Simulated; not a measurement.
# AlSiH₃ (triplet): wB97M-V, B2PLYP, RPA-PBE over a scan of the distance Al1–H4 along a hydrogen transfer, cc-pVDZ

How well do these functionals follow the top wave-function level for AlSiH₃ (triplet) over a scan of the distance Al1–H4 along a hydrogen transfer?

Program: an electronic-structure code, Gaussian basis. Level of theory: cc-pVDZ, all electrons in the functionals, frozen cores in the correlation of double hybrids and RPA. These are calculated values, not measurements.

Plan: wB97M-V, B2PLYP, RPA-PBE, at 1.475 Å; 1.586 Å; 1.654 Å; 1.722 Å; 1.791 Å; 1.859 Å; 1.927 Å; 1.996 Å; 2.064 Å.

15 further runs of the same task are left out: 9 for a known fault of the program, 1 for a mislabelled method, 5 that didn't finish.

## 1. The geometry

The geometry derives from fragments relaxed apart (PBE0/def2-TZVP) and kept rigid, so it is no stationary point. A hydrogen atom is moved between rigid fragments.

5 atoms, charge 0, spin multiplicity 3.

Atoms are counted from 1 here; the program's logs count them from 0.

Bond lengths: Al1–H2 1.586 Å, Al1–H3 1.586 Å, Al1–H4 1.586 Å. Angles: H2–Al1–H3 120.0°, H2–Al1–H4 120.0°, H3–Al1–H4 120.0°.

No dispersion term is added; wB97M-V holds VV10 nonlocal correlation.

The geometry shown and the zero of energy belong to the point 1.586 Å. The yardstick, UCCSDT(Q), and other wave-function levels (R restricted, U unrestricted, valence and pair active spaces) come from earlier runs.

## 2. wB97M-V, 1.475 Å

Contents of in.yaml:

```yaml
crystal:
  periodic: [false, false, false]
  atoms:
    - {symbol: Al, position_ang: [-1.692174, 0.000000, 0.000000]}
    - {symbol: H, position_ang: [-2.485098, 1.373384, 0.000000]}
    - {symbol: H, position_ang: [-2.485098, -1.373384, 0.000000]}
    - {symbol: H, position_ang: [-0.217174, 0.000000, 0.000000]}
    - {symbol: Si, position_ang: [1.811826, 0.000000, 0.000000]}
basis:
  gaussian: {orbitals: cc-pVDZ}
magnetization: {spin_polarized: true, initial_magnetization: 2}
hamiltonian: {xc: {name: wB97M-V}}
output: {forces: true, orbitals: {seedname: orbitals}}
```

Command:

```bash
$ dft run in.yaml --threads 1 --pin off --events-out ev --progress --plain --max-ram 2393MiB
```

Log:

```text
Functional definition: wB97M-V
  name "wB97M-V"
  cite "Mardirossian & Head-Gordon, J. Chem. Phys. 144, 214110 (2016) doi:10.1063/1.4952647"
  cite "Becke, J. Chem. Phys. 107, 8554 (1997) doi:10.1063/1.475007"
  cite "Vydrov & Van Voorhis, J. Chem. Phys. 133, 244103 (2010) doi:10.1063/1.3521275"
  # Of w^i u^j: cxij and so on, Table III.
  parameter omega = 0.3/bohr
  parameter cx = 0.15
  parameter cx01 = 1.007
  parameter cx10 = 0.259
  parameter css00 = 0.443
  parameter css04 = -1.437
  parameter css10 = -4.535
  parameter css20 = -3.390
  parameter css43 = 4.278
  parameter cos00 = 1.000
  parameter cos10 = 1.358
  parameter cos20 = 2.924
  parameter cos21 = -8.812
  parameter cos60 = -1.390
  parameter cos61 = 9.142
  parameter b = 6.0
  parameter c = 0.01
  gx(w, u) = 1 - cx + cx01*u + cx10*w
  gss(w, u) = css00 + css04*u^4 + css10*w + css20*w^2 + css43*w^4*u^3
  gos(w, u) = cos00 + cos10*w + (cos20 + cos21*u)*w^2 + (cos60 + cos61*u)*w^6
  exchange = spin_sum(e_x_unif_sr(omega)*gx(b97_w, b97_u_x)) + cx*exact_x_sr(omega) + exact_x_lr(omega)
  correlation = spin_sum(e_c_pw_mod_same_spin*gss(b97_w, b97_u_same))
      + integral(e_c_pw_mod_opposite_spin*gos(b97_w_opposite, b97_u_opposite)) + vv10(b, c)
493 factors; integrals over basis functions are off by at most 1.7e-3 eV
189 factors; integrals over basis functions are off by at most 1.5e-5 eV
mean field evaluation 1: about -14517.4061 eV, gradient 5.5e0 eV
mean field evaluation 2: about -14517.7414 eV, gradient 1.2e0 eV
mean field evaluation 4: about -14517.7933 eV, gradient 4.6e-1 eV
mean field evaluation 8: about -14517.8040 eV, gradient 1.7e-2 eV
mean field evaluation 16: about -14517.8040 eV, gradient 1.4e-4 eV
mean field -14517.80398320 eV, -533.5194558615 hartree, gradient 4.1e-5 eV, S^2 2.002379; 2 other end points of the search recorded, 0 dependent functions left out
the calculation of the forces begins
reference -14517.80402780 eV, -533.5194575007 hartree; 16, 14 occupied and 35, 37 virtual orbitals, 493 factors
Total energy: -14517.80402780 eV, -533.5194575007 hartree
Atom 0 at    -1.692174     0.000000     0.000000 Å, force    -2.182959     0.000000     0.000000 eV/Å
Atom 1 at    -2.485098     1.373384     0.000000 Å, force     0.157024    -0.025373    -0.000000 eV/Å
Atom 2 at    -2.485098    -1.373384     0.000000 Å, force     0.157024     0.025373     0.000000 eV/Å
Atom 3 at    -0.217174     0.000000     0.000000 Å, force     2.301611    -0.000000    -0.000000 eV/Å
Atom 4 at     1.811826     0.000000     0.000000 Å, force    -0.432701    -0.000000    -0.000000 eV/Å
Dipole moment:    -0.340578     0.000000    -0.000000 e Å
```

It took 12 s on 1 thread of Arm Neoverse V1, shared host.

From the report: ⟨S²⟩ of the determinant 2.002 (pure triplet: 2.00).

## 3. wB97M-V, 1.586 Å

Contents of in.yaml:

```yaml
crystal:
  periodic: [false, false, false]
  atoms:
    - {symbol: Al, position_ang: [-1.694098, 0.000000, 0.000000]}
    - {symbol: H, position_ang: [-2.487021, 1.373384, 0.000000]}
    - {symbol: H, position_ang: [-2.487021, -1.373384, 0.000000]}
    - {symbol: H, position_ang: [-0.108250, 0.000000, 0.000000]}
    - {symbol: Si, position_ang: [1.809902, 0.000000, 0.000000]}
basis:
  gaussian: {orbitals: cc-pVDZ}
magnetization: {spin_polarized: true, initial_magnetization: 2}
hamiltonian: {xc: {name: wB97M-V}}
output: {forces: true, orbitals: {seedname: orbitals}}
```

The command is unchanged.

Log:

```text
Functional definition: wB97M-V
  name "wB97M-V"
  cite "Mardirossian & Head-Gordon, J. Chem. Phys. 144, 214110 (2016) doi:10.1063/1.4952647"
  cite "Becke, J. Chem. Phys. 107, 8554 (1997) doi:10.1063/1.475007"
  cite "Vydrov & Van Voorhis, J. Chem. Phys. 133, 244103 (2010) doi:10.1063/1.3521275"
  # Of w^i u^j: cxij and so on, Table III.
  parameter omega = 0.3/bohr
  parameter cx = 0.15
  parameter cx01 = 1.007
  parameter cx10 = 0.259
  parameter css00 = 0.443
  parameter css04 = -1.437
  parameter css10 = -4.535
  parameter css20 = -3.390
  parameter css43 = 4.278
  parameter cos00 = 1.000
  parameter cos10 = 1.358
  parameter cos20 = 2.924
  parameter cos21 = -8.812
  parameter cos60 = -1.390
  parameter cos61 = 9.142
  parameter b = 6.0
  parameter c = 0.01
  gx(w, u) = 1 - cx + cx01*u + cx10*w
  gss(w, u) = css00 + css04*u^4 + css10*w + css20*w^2 + css43*w^4*u^3
  gos(w, u) = cos00 + cos10*w + (cos20 + cos21*u)*w^2 + (cos60 + cos61*u)*w^6
  exchange = spin_sum(e_x_unif_sr(omega)*gx(b97_w, b97_u_x)) + cx*exact_x_sr(omega) + exact_x_lr(omega)
  correlation = spin_sum(e_c_pw_mod_same_spin*gss(b97_w, b97_u_same))
      + integral(e_c_pw_mod_opposite_spin*gos(b97_w_opposite, b97_u_opposite)) + vv10(b, c)
495 factors; integrals over basis functions are off by at most 1.8e-3 eV
189 factors; integrals over basis functions are off by at most 1.5e-5 eV
mean field evaluation 1: about -14517.5654 eV, gradient 5.5e0 eV
mean field evaluation 2: about -14517.8918 eV, gradient 1.3e0 eV
mean field evaluation 4: about -14517.9414 eV, gradient 5.1e-1 eV
mean field evaluation 8: about -14517.9516 eV, gradient 2.7e-2 eV
mean field evaluation 16: about -14517.9517 eV, gradient 1.8e-4 eV
mean field -14517.95165747 eV, -533.5248827908 hartree, gradient 4.9e-5 eV, S^2 2.002826; 2 other end points of the search recorded, 0 dependent functions left out
the calculation of the forces begins
reference -14517.95170201 eV, -533.5248844277 hartree; 16, 14 occupied and 35, 37 virtual orbitals, 495 factors
Total energy: -14517.95170201 eV, -533.5248844277 hartree
Atom 0 at    -1.694098     0.000000     0.000000 Å, force    -0.549000    -0.000000    -0.000000 eV/Å
Atom 1 at    -2.487021     1.373384     0.000000 Å, force     0.214923    -0.029218     0.000000 eV/Å
Atom 2 at    -2.487021    -1.373384     0.000000 Å, force     0.214923     0.029218    -0.000000 eV/Å
Atom 3 at    -0.108250     0.000000     0.000000 Å, force     0.476321     0.000000    -0.000000 eV/Å
Atom 4 at     1.809902     0.000000     0.000000 Å, force    -0.357167    -0.000000    -0.000000 eV/Å
Dipole moment:    -0.456648    -0.000000     0.000000 e Å
```

Run time: 12 s. Hardware: 1 thread of Arm Neoverse V1, shared host.

From the report: ⟨S²⟩ of the determinant 2.003 (pure triplet: 2.00).

## 4. wB97M-V, 1.654 Å

Contents of in.yaml:

```yaml
crystal:
  periodic: [false, false, false]
  atoms:
    - {symbol: Al, position_ang: [-1.695280, 0.000000, 0.000000]}
    - {symbol: H, position_ang: [-2.488204, 1.373384, 0.000000]}
    - {symbol: H, position_ang: [-2.488204, -1.373384, 0.000000]}
    - {symbol: H, position_ang: [-0.041280, 0.000000, 0.000000]}
    - {symbol: Si, position_ang: [1.808720, 0.000000, 0.000000]}
basis:
  gaussian: {orbitals: cc-pVDZ}
magnetization: {spin_polarized: true, initial_magnetization: 2}
hamiltonian: {xc: {name: wB97M-V}}
output: {orbitals: {seedname: orbitals}}
```

Same command.

Log (excerpt; [...] marks lines left out):

```text
Functional definition: wB97M-V
  name "wB97M-V"
  cite "Mardirossian & Head-Gordon, J. Chem. Phys. 144, 214110 (2016) doi:10.1063/1.4952647"
  cite "Becke, J. Chem. Phys. 107, 8554 (1997) doi:10.1063/1.475007"
  cite "Vydrov & Van Voorhis, J. Chem. Phys. 133, 244103 (2010) doi:10.1063/1.3521275"
  # Of w^i u^j: cxij and so on, Table III.
[...]
  gx(w, u) = 1 - cx + cx01*u + cx10*w
[...]
495 factors; integrals over basis functions are off by at most 1.8e-3 eV
189 factors; integrals over basis functions are off by at most 1.5e-5 eV
[...]
mean field -14517.95446541 eV, -533.5249859807 hartree, gradient 5.4e-5 eV, S^2 2.003152; 2 other end points of the search recorded, 0 dependent functions left out
reference -14517.95450990 eV, -533.5249876157 hartree; 16, 14 occupied and 35, 37 virtual orbitals, 495 factors
Total energy: -14517.95450990 eV, -533.5249876157 hartree
```

Run time: 11 s. Hardware: 1 thread of Arm Neoverse V1, shared host.

From the report: ⟨S²⟩ of the determinant 2.003 (pure triplet: 2.00).

From 1.586 Å: -0.3 kJ/mol.

## 5. wB97M-V, 1.722 Å

Contents of in.yaml:

```yaml
crystal:
  periodic: [false, false, false]
  atoms:
    - {symbol: Al, position_ang: [-1.696460, 0.000000, 0.000000]}
    - {symbol: H, position_ang: [-2.489384, 1.373384, 0.000000]}
    - {symbol: H, position_ang: [-2.489384, -1.373384, 0.000000]}
    - {symbol: H, position_ang: [0.025540, 0.000000, 0.000000]}
    - {symbol: Si, position_ang: [1.807540, 0.000000, 0.000000]}
basis:
  gaussian: {orbitals: cc-pVDZ}
magnetization: {spin_polarized: true, initial_magnetization: 2}
hamiltonian: {xc: {name: wB97M-V}}
output: {forces: true, orbitals: {seedname: orbitals}}
```

Same command.

Log:

```text
Functional definition: wB97M-V
  name "wB97M-V"
  cite "Mardirossian & Head-Gordon, J. Chem. Phys. 144, 214110 (2016) doi:10.1063/1.4952647"
  cite "Becke, J. Chem. Phys. 107, 8554 (1997) doi:10.1063/1.475007"
  cite "Vydrov & Van Voorhis, J. Chem. Phys. 133, 244103 (2010) doi:10.1063/1.3521275"
  # Of w^i u^j: cxij and so on, Table III.
  parameter omega = 0.3/bohr
  parameter cx = 0.15
  parameter cx01 = 1.007
  parameter cx10 = 0.259
  parameter css00 = 0.443
  parameter css04 = -1.437
  parameter css10 = -4.535
  parameter css20 = -3.390
  parameter css43 = 4.278
  parameter cos00 = 1.000
  parameter cos10 = 1.358
  parameter cos20 = 2.924
  parameter cos21 = -8.812
  parameter cos60 = -1.390
  parameter cos61 = 9.142
  parameter b = 6.0
  parameter c = 0.01
  gx(w, u) = 1 - cx + cx01*u + cx10*w
  gss(w, u) = css00 + css04*u^4 + css10*w + css20*w^2 + css43*w^4*u^3
  gos(w, u) = cos00 + cos10*w + (cos20 + cos21*u)*w^2 + (cos60 + cos61*u)*w^6
  exchange = spin_sum(e_x_unif_sr(omega)*gx(b97_w, b97_u_x)) + cx*exact_x_sr(omega) + exact_x_lr(omega)
  correlation = spin_sum(e_c_pw_mod_same_spin*gss(b97_w, b97_u_same))
      + integral(e_c_pw_mod_opposite_spin*gos(b97_w_opposite, b97_u_opposite)) + vv10(b, c)
495 factors; integrals over basis functions are off by at most 1.7e-3 eV
189 factors; integrals over basis functions are off by at most 1.5e-5 eV
mean field evaluation 1: about -14517.5011 eV, gradient 5.8e0 eV
mean field evaluation 2: about -14517.8421 eV, gradient 1.5e0 eV
mean field evaluation 4: about -14517.8771 eV, gradient 5.9e-1 eV
mean field evaluation 8: about -14517.9040 eV, gradient 9.4e-2 eV
mean field evaluation 16: about -14517.9048 eV, gradient 8.1e-4 eV
mean field -14517.90478931 eV, -533.5231604179 hartree, gradient 5.5e-5 eV, S^2 2.003529; 2 other end points of the search recorded, 0 dependent functions left out
the calculation of the forces begins
reference -14517.90483374 eV, -533.5231620506 hartree; 16, 14 occupied and 35, 37 virtual orbitals, 495 factors
Total energy: -14517.90483374 eV, -533.5231620506 hartree
Atom 0 at    -1.696460     0.000000     0.000000 Å, force     0.610018     0.000000    -0.000000 eV/Å
Atom 1 at    -2.489384     1.373384     0.000000 Å, force     0.287015    -0.027844    -0.000000 eV/Å
Atom 2 at    -2.489384    -1.373384     0.000000 Å, force     0.287015     0.027844     0.000000 eV/Å
Atom 3 at     0.025540     0.000000     0.000000 Å, force    -1.077903    -0.000000    -0.000000 eV/Å
Atom 4 at     1.807540     0.000000     0.000000 Å, force    -0.106145    -0.000000     0.000000 eV/Å
Dipole moment:    -0.607266    -0.000000     0.000000 e Å
```

Wall time 12 s (1 thread of Arm Neoverse V1, shared host).

From the report: ⟨S²⟩ of the determinant 2.004 (pure triplet: 2.00).

From 1.586 Å: +4.5 kJ/mol.

## 6. wB97M-V, 1.791 Å

Contents of in.yaml:

```yaml
crystal:
  periodic: [false, false, false]
  atoms:
    - {symbol: Al, position_ang: [-1.697657, 0.000000, 0.000000]}
    - {symbol: H, position_ang: [-2.490581, 1.373384, 0.000000]}
    - {symbol: H, position_ang: [-2.490581, -1.373384, 0.000000]}
    - {symbol: H, position_ang: [0.093343, 0.000000, 0.000000]}
    - {symbol: Si, position_ang: [1.806343, 0.000000, 0.000000]}
basis:
  gaussian: {orbitals: cc-pVDZ}
magnetization: {spin_polarized: true, initial_magnetization: 2}
hamiltonian: {xc: {name: wB97M-V}}
output: {forces: true, orbitals: {seedname: orbitals}}
```

Launched as before.

Log:

```text
Functional definition: wB97M-V
  name "wB97M-V"
  cite "Mardirossian & Head-Gordon, J. Chem. Phys. 144, 214110 (2016) doi:10.1063/1.4952647"
  cite "Becke, J. Chem. Phys. 107, 8554 (1997) doi:10.1063/1.475007"
  cite "Vydrov & Van Voorhis, J. Chem. Phys. 133, 244103 (2010) doi:10.1063/1.3521275"
  # Of w^i u^j: cxij and so on, Table III.
  parameter omega = 0.3/bohr
  parameter cx = 0.15
  parameter cx01 = 1.007
  parameter cx10 = 0.259
  parameter css00 = 0.443
  parameter css04 = -1.437
  parameter css10 = -4.535
  parameter css20 = -3.390
  parameter css43 = 4.278
  parameter cos00 = 1.000
  parameter cos10 = 1.358
  parameter cos20 = 2.924
  parameter cos21 = -8.812
  parameter cos60 = -1.390
  parameter cos61 = 9.142
  parameter b = 6.0
  parameter c = 0.01
  gx(w, u) = 1 - cx + cx01*u + cx10*w
  gss(w, u) = css00 + css04*u^4 + css10*w + css20*w^2 + css43*w^4*u^3
  gos(w, u) = cos00 + cos10*w + (cos20 + cos21*u)*w^2 + (cos60 + cos61*u)*w^6
  exchange = spin_sum(e_x_unif_sr(omega)*gx(b97_w, b97_u_x)) + cx*exact_x_sr(omega) + exact_x_lr(omega)
  correlation = spin_sum(e_c_pw_mod_same_spin*gss(b97_w, b97_u_same))
      + integral(e_c_pw_mod_opposite_spin*gos(b97_w_opposite, b97_u_opposite)) + vv10(b, c)
495 factors; integrals over basis functions are off by at most 1.6e-3 eV
189 factors; integrals over basis functions are off by at most 1.4e-5 eV
mean field evaluation 1: about -14517.3797 eV, gradient 6.0e0 eV
mean field evaluation 2: about -14517.7394 eV, gradient 1.8e0 eV
mean field evaluation 4: about -14517.7797 eV, gradient 6.3e-1 eV
mean field evaluation 8: about -14517.8069 eV, gradient 9.0e-2 eV
mean field evaluation 16: about -14517.8077 eV, gradient 2.0e-4 eV
mean field -14517.80765062 eV, -533.5195906368 hartree, gradient 4.7e-5 eV, S^2 2.003977; 1 other end points of the search recorded, 0 dependent functions left out
the calculation of the forces begins
reference -14517.80769497 eV, -533.5195922667 hartree; 16, 14 occupied and 35, 37 virtual orbitals, 495 factors
Total energy: -14517.80769497 eV, -533.5195922667 hartree
Atom 0 at    -1.697657     0.000000     0.000000 Å, force     0.950093    -0.000000    -0.000000 eV/Å
Atom 1 at    -2.490581     1.373384     0.000000 Å, force     0.323273    -0.024397     0.000000 eV/Å
Atom 2 at    -2.490581    -1.373384     0.000000 Å, force     0.323273     0.024397    -0.000000 eV/Å
Atom 3 at     0.093343     0.000000     0.000000 Å, force    -1.731924     0.000000    -0.000000 eV/Å
Atom 4 at     1.806343     0.000000     0.000000 Å, force     0.135284    -0.000000     0.000000 eV/Å
Dipole moment:    -0.683783    -0.000000     0.000000 e Å
```

Run time: 12 s. Hardware: 1 thread of Arm Neoverse V1, shared host.

From the report: ⟨S²⟩ of the determinant 2.004 (pure triplet: 2.00).

From 1.586 Å: +13.9 kJ/mol.

## 7. wB97M-V, 1.859 Å

Contents of in.yaml:

```yaml
crystal:
  periodic: [false, false, false]
  atoms:
    - {symbol: Al, position_ang: [-1.698837, 0.000000, 0.000000]}
    - {symbol: H, position_ang: [-2.491761, 1.373384, 0.000000]}
    - {symbol: H, position_ang: [-2.491761, -1.373384, 0.000000]}
    - {symbol: H, position_ang: [0.160163, 0.000000, 0.000000]}
    - {symbol: Si, position_ang: [1.805163, 0.000000, 0.000000]}
basis:
  gaussian: {orbitals: cc-pVDZ}
magnetization: {spin_polarized: true, initial_magnetization: 2}
hamiltonian: {xc: {name: wB97M-V}}
output: {orbitals: {seedname: orbitals}}
```

Launched as before.

Log (excerpt; [...] marks lines left out):

```text
Functional definition: wB97M-V
  name "wB97M-V"
  cite "Mardirossian & Head-Gordon, J. Chem. Phys. 144, 214110 (2016) doi:10.1063/1.4952647"
  cite "Becke, J. Chem. Phys. 107, 8554 (1997) doi:10.1063/1.475007"
  cite "Vydrov & Van Voorhis, J. Chem. Phys. 133, 244103 (2010) doi:10.1063/1.3521275"
  # Of w^i u^j: cxij and so on, Table III.
[...]
  gx(w, u) = 1 - cx + cx01*u + cx10*w
[...]
495 factors; integrals over basis functions are off by at most 1.4e-3 eV
189 factors; integrals over basis functions are off by at most 1.8e-5 eV
[...]
mean field -14517.66815557 eV, -533.5144642885 hartree, gradient 1.1e-5 eV, S^2 2.004500; 3 other end points of the search recorded, 0 dependent functions left out
reference -14517.66819984 eV, -533.5144659152 hartree; 16, 14 occupied and 35, 37 virtual orbitals, 495 factors
Total energy: -14517.66819984 eV, -533.5144659152 hartree
```

It took 13 s on 1 thread of Arm Neoverse V1, shared host.

From the report: ⟨S²⟩ of the determinant 2.004 (pure triplet: 2.00).

From 1.586 Å: +27.4 kJ/mol.

## 8. wB97M-V, 1.927 Å

Contents of in.yaml:

```yaml
crystal:
  periodic: [false, false, false]
  atoms:
    - {symbol: Al, position_ang: [-1.700017, 0.000000, 0.000000]}
    - {symbol: H, position_ang: [-2.492941, 1.373384, 0.000000]}
    - {symbol: H, position_ang: [-2.492941, -1.373384, 0.000000]}
    - {symbol: H, position_ang: [0.226983, 0.000000, 0.000000]}
    - {symbol: Si, position_ang: [1.803983, 0.000000, 0.000000]}
basis:
  gaussian: {orbitals: cc-pVDZ}
magnetization: {spin_polarized: true, initial_magnetization: 2}
hamiltonian: {xc: {name: wB97M-V}}
output: {orbitals: {seedname: orbitals}}
```

The command is unchanged.

Log (excerpt; [...] marks lines left out):

```text
Functional definition: wB97M-V
  name "wB97M-V"
  cite "Mardirossian & Head-Gordon, J. Chem. Phys. 144, 214110 (2016) doi:10.1063/1.4952647"
  cite "Becke, J. Chem. Phys. 107, 8554 (1997) doi:10.1063/1.475007"
  cite "Vydrov & Van Voorhis, J. Chem. Phys. 133, 244103 (2010) doi:10.1063/1.3521275"
  # Of w^i u^j: cxij and so on, Table III.
[...]
  gx(w, u) = 1 - cx + cx01*u + cx10*w
[...]
495 factors; integrals over basis functions are off by at most 1.2e-3 eV
189 factors; integrals over basis functions are off by at most 1.7e-5 eV
[...]
mean field -14517.48277617 eV, -533.5076517209 hartree, gradient 4.9e-5 eV, S^2 2.005113; 5 other end points of the search recorded, 0 dependent functions left out
reference -14517.48282034 eV, -533.5076533441 hartree; 16, 14 occupied and 35, 37 virtual orbitals, 495 factors
Total energy: -14517.48282034 eV, -533.5076533441 hartree
```

It took 13 s on 1 thread of Arm Neoverse V1, shared host.

From the report: ⟨S²⟩ of the determinant 2.005 (pure triplet: 2.00).

From 1.586 Å: +45.2 kJ/mol.

## 9. wB97M-V, 1.996 Å

Contents of in.yaml:

```yaml
crystal:
  periodic: [false, false, false]
  atoms:
    - {symbol: Al, position_ang: [-1.701214, 0.000000, 0.000000]}
    - {symbol: H, position_ang: [-2.494138, 1.373384, 0.000000]}
    - {symbol: H, position_ang: [-2.494138, -1.373384, 0.000000]}
    - {symbol: H, position_ang: [0.294786, 0.000000, 0.000000]}
    - {symbol: Si, position_ang: [1.802786, 0.000000, 0.000000]}
basis:
  gaussian: {orbitals: cc-pVDZ}
magnetization: {spin_polarized: true, initial_magnetization: 2}
hamiltonian: {xc: {name: wB97M-V}}
output: {orbitals: {seedname: orbitals}}
```

Same command.

Log (excerpt; [...] marks lines left out):

```text
Functional definition: wB97M-V
  name "wB97M-V"
  cite "Mardirossian & Head-Gordon, J. Chem. Phys. 144, 214110 (2016) doi:10.1063/1.4952647"
  cite "Becke, J. Chem. Phys. 107, 8554 (1997) doi:10.1063/1.475007"
  cite "Vydrov & Van Voorhis, J. Chem. Phys. 133, 244103 (2010) doi:10.1063/1.3521275"
  # Of w^i u^j: cxij and so on, Table III.
[...]
  gx(w, u) = 1 - cx + cx01*u + cx10*w
[...]
495 factors; integrals over basis functions are off by at most 1.4e-3 eV
189 factors; integrals over basis functions are off by at most 1.6e-5 eV
[...]
mean field -14517.23989966 eV, -533.4987261737 hartree, gradient 1.1e-5 eV, S^2 2.005820; 4 other end points of the search recorded, 0 dependent functions left out
reference -14517.23994371 eV, -533.4987277926 hartree; 16, 14 occupied and 35, 37 virtual orbitals, 495 factors
Total energy: -14517.23994371 eV, -533.4987277926 hartree
```

It took 13 s on 1 thread of Arm Neoverse V1, shared host.

From the report: ⟨S²⟩ of the determinant 2.006 (pure triplet: 2.00).

From 1.586 Å: +68.7 kJ/mol.

[end of part 1 of 3]
